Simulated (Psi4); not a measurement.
# C2H2 (acetylene): CCSD/def2-TZVPPD

What is the vertical ionisation energy of C2H2 (acetylene) at CCSD/def2-TZVPPD? 

The results are computed with Psi4 1.11.

3 further runs of the same task are left out: 2 that didn't finish, 1 set aside as unsound or not needed.

**Experimental background.**

From NIST CCCBDB, for the gas: vertical ionisation energy 11.49 eV.

The runs below are set against these values where they give the same quantity.

### Step 1. The structure to begin with

The species is C2H2 (4 atoms), meant as a singlet with charge 0. SMILES: `C#C`. The shape is that of a PBE0-D4/def2-TZVP optimisation.

Bond lengths: C1–C2 1.197 Å, C1–H3 1.065 Å, C2–H4 1.065 Å. Angles: C1–C2–H4 180.0°, C2–C1–H3 180.0°.

### Step 2. A single-point energy at CCSD/def2-TZVPPD

Contents of c2h2.py:

```python
import psi4

psi4.set_memory('1600 MB')
psi4.set_num_threads(1)
psi4.core.set_output_file('c2h2.out', False)

geom = psi4.geometry("""
0 1
C      0.155500    -0.542100     0.200400
C     -0.155500     0.542100    -0.200400
H      0.432200    -1.506500     0.556900
H     -0.432200     1.506500    -0.556900
symmetry c1
""")

psi4.set_options({
    'basis': 'def2-TZVPPD',
    'puream': True,
    'e_convergence': 1e-09,
    'd_convergence': 1e-08,
    'scf_type': 'pk',
    'num_frozen_docc': 2,
})

result, w = psi4.energy("ccsd", return_wfn=True)
print('E =', round(result, 9))
```

Run with:

```sh
$ python c2h2.py
```

c2h2.out:

```text
[...]
  Running in c1 symmetry.
[...]
  Nuclear repulsion =   24.845404811350292
[...]
  Multiplicity = 1
[...]
  Nalpha       = 7
  Nbeta        = 7
[...]
    Number of basis functions: 108
[...]
   @RHF iter   1:   -76.80559580713661   -8.78627e-01   2.82151e-03 DIIS/ADIIS
[...]
   @RHF iter   8:   -76.85242152536298   -6.25562e-11   5.61355e-09 DIIS
[...]
    Orbital Energies [Eh]
    ---------------------
    Doubly Occupied:
       1A    -11.240989     2A    -11.237034     3A     -1.031309
       4A     -0.765251     5A     -0.680297     6A     -0.412050
       7A     -0.412050
[...]
  @RHF Final Energy:   -76.85242152536298
   => Energetics <=
    Nuclear Repulsion Energy =             24.8454048113502921
    One-Electron Energy =                -151.8376909707681079
    Two-Electron Energy =                  50.1398646340548311
    Total Energy =                        -76.8524215253629848
[...]
 Multipole Moments:
 ------------------------------------------------------------------------------------
     Multipole            Electronic (a.u.)      Nuclear  (a.u.)        Total (a.u.)
 ------------------------------------------------------------------------------------
 L = 1.  Multiply by 2.5417464519 to convert [e a0] to [Debye]
 Dipole X            :          0.0000000            0.0000000            0.0000000
 Dipole Y            :         -0.0000000            0.0000000           -0.0000000
 Dipole Z            :         -0.0000000            0.0000000           -0.0000000
 Magnitude           :                                                    0.0000000
[...]
      * MP2 total energy                      =  -77.161219375134309
[...]
      * CCSD total energy                     =  -77.173557597988378
```

On the terminal:

```text
E = -77.173557598
```

Run time: 26 s. Hardware: 1 thread of Intel Xeon 6975P-C (Granite Rapids), shared host; peak memory 1.3 GiB.

### Step 3. The doublet cation, same level

Contents of job.inp:

```
memory 1.6 GB

molecule system {
  1 2
  C      0.155500    -0.542100     0.200400
  C     -0.155500     0.542100    -0.200400
  H      0.432200    -1.506500     0.556900
  H     -0.432200     1.506500    -0.556900
  symmetry c1
  no_reorient
  no_com
}

set basis def2-TZVPPD
set reference uhf
set puream true
set e_convergence 1e-09
set d_convergence 1e-08
set scf_type pk
set num_frozen_docc 2
set maxiter 100

energy("ccsd")
```

Run with:

```sh
$ psi4 -i job.inp -o job.out -n 1
```

job.out:

```text
[...]
  Running in c1 symmetry.
[...]
  Nuclear repulsion =   24.845404811350292
[...]
  Multiplicity = 2
[...]
  Nalpha       = 7
  Nbeta        = 6
[...]
    Number of basis functions: 108
[...]
   @UHF iter   1:   -76.46437706555062   -5.37408e-01   1.72320e-03 DIIS/ADIIS
[...]
   @UHF iter   9:   -76.49190742042596   -9.55538e-11   9.57940e-09 DIIS
[...]
   @S^2 Observed:                7.547964997E-01
[...]
    Orbital Energies [Eh]
    ---------------------
    Alpha Occupied:
       1A    -11.625657     2A    -11.621418     3A     -1.438544
       4A     -1.095769     5A     -1.016537     6A     -0.824736
       7A     -0.774115
    Alpha Virtual:
       8A     -0.154975     9A     -0.127896    10A     -0.101800
      11A     -0.080406    12A     -0.038075    13A      0.015615
      14A      0.024810    15A      0.024982    16A      0.053611
      17A      0.053750    18A      0.076257    19A      0.087243
      20A      0.102620    21A      0.128413    22A      0.169609
      23A      0.172043    24A      0.173323    25A      0.174058
[...]
  @UHF Final Energy:   -76.49190742042596
   => Energetics <=
    Nuclear Repulsion Energy =             24.8454048113502921
    One-Electron Energy =                -146.8649255495562045
    Two-Electron Energy =                  45.5276133177799593
    Total Energy =                        -76.4919074204259459
  UHF NO Occupations:
  HONO-2 :    5  A 1.9991812
  HONO-1 :    6  A 1.9986820
[...]
 Multipole Moments:
 ------------------------------------------------------------------------------------
     Multipole            Electronic (a.u.)      Nuclear  (a.u.)        Total (a.u.)
 ------------------------------------------------------------------------------------
 L = 1.  Multiply by 2.5417464519 to convert [e a0] to [Debye]
 Dipole X            :          0.0000000            0.0000000            0.0000000
 Dipole Y            :         -0.0000000            0.0000000           -0.0000000
 Dipole Z            :          0.0000000            0.0000000            0.0000000
 Magnitude           :                                                    0.0000000
[...]
      * MP2 total energy                      =  -76.734116131364345
[...]
      * CCSD total energy                     =  -76.758325812115515
[...]
```

Run time: 70 s. Hardware: 1 thread of Intel Xeon 6975P-C (Granite Rapids), shared host; peak memory 1.3 GiB.

### Step 4. Results

Level: CCSD/def2-TZVPPD, 2 core orbitals frozen.

```
                                                                  quantity         value
                                                singlet C2H2: total energy  -77.17356 Eh
                         singlet C2H2: HOMO energy (Hartree–Fock orbitals)     -11.21 eV
                         singlet C2H2: LUMO energy (Hartree–Fock orbitals)       1.97 eV
                       singlet C2H2: HOMO–LUMO gap (Hartree–Fock orbitals)      13.18 eV
                 singlet C2H2: correlation energy (2 core orbitals frozen)    -321.1 mEh
                                               singlet C2H2: T1 diagnostic         0.013
                                              doublet cation: total energy  -76.75833 Eh
doublet cation: HOMO energy (Hartree–Fock orbitals) (highest over α and β)     -20.53 eV
 doublet cation: LUMO energy (Hartree–Fock orbitals) (lowest over α and β)      -8.62 eV
               doublet cation: correlation energy (2 core orbitals frozen)    -266.4 mEh
                         doublet cation: ⟨S²⟩ of the reference determinant         0.755
                                             doublet cation: T1 diagnostic         0.015
                        vertical ionisation energy (to the doublet cation)     11.299 eV
```

In words: Removing an electron at fixed nuclei costs 11.30 eV (1090 kJ/mol). The measured vertical value is 11.49 eV (NIST CCCBDB): this level is 0.19 eV (1.7 %) too low.
